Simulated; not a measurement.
**Equilibrium lattice constant a of some bcc solids**

Method: r²SCAN0 (plane waves, PAW). References are measured values corrected to a static lattice.

Values in Å.

| solid | reference | r²SCAN0 | error (%) |
|---|---|---|---|
| bcc Nb | 3.294 | 3.298 | +0.12 |
| bcc Mo | 3.141 | 3.135 | -0.19 |
| bcc W | 3.16 | 3.157 | -0.09 |
| bcc Ta | 3.299 | 3.306 | +0.21 |
| bcc Na | 4.214 | 4.240 | +0.62 |
| bcc V | 3.021 | 2.957 | -2.12 |
| bcc Cs | 6.039¶ | 6.318 | +4.62 |

Over these 7 solids the mean error is +0.45 %, the mean absolute error 1.14 % (median 0.21 %), and the worst case bcc Cs at +4.62 %; the value is above the reference in 4 of 7 cases.

All these references are brought to a static lattice.

Spin–orbit coupling is left out, also for the solids with elements from indium on (bcc W, bcc Ta, bcc Cs); its size isn't shown.

¶ marks references of a special kind: bcc Cs, 6.039 Å (measured, low-temperature or extrapolated to 0 K; zero-point anharmonic expansion removed; as tabulated in Csonka et al. (2009), arXiv:0903.4037).

Exact exchange on metals is sensitive to the k mesh. For bcc Ta the energies scatter about their fit, which gives an unphysical negative pressure derivative of the bulk modulus. A fit of the pressures gives 17.995 Å³/atom where the energies give 18.069, so the size of its small error isn't settled.

Differences are worked out from the printed values.

The program's density-functional and Hartree–Fock values are scalar-relativistic unless marked +SOC, with PAW data made under PBE.

The program's runs of these crystals have no spin polarisation. Meta-GGAs and exact exchange favour moments, which can bear on bcc V.

Not in this set, of the bcc solids with a reference value in our tables and a result at some level: 5 for no value at r²SCAN0 (not run, a failed fit, an unstable or unbound cell, or a value held back for tests); 3 for a high-temperature or high-pressure phase; 1 for a run that failed a test (r²SCAN0). These can be a level's best or worst cases. Solids without a released value at any level aren't counted. Layered and molecular crystals are counted apart. The metals Ce to Yb are counted apart.

References as tabulated in Mejia-Rodriguez and Trickey (2018), arXiv:1807.09216; Csonka et al. (2009), arXiv:0903.4037.
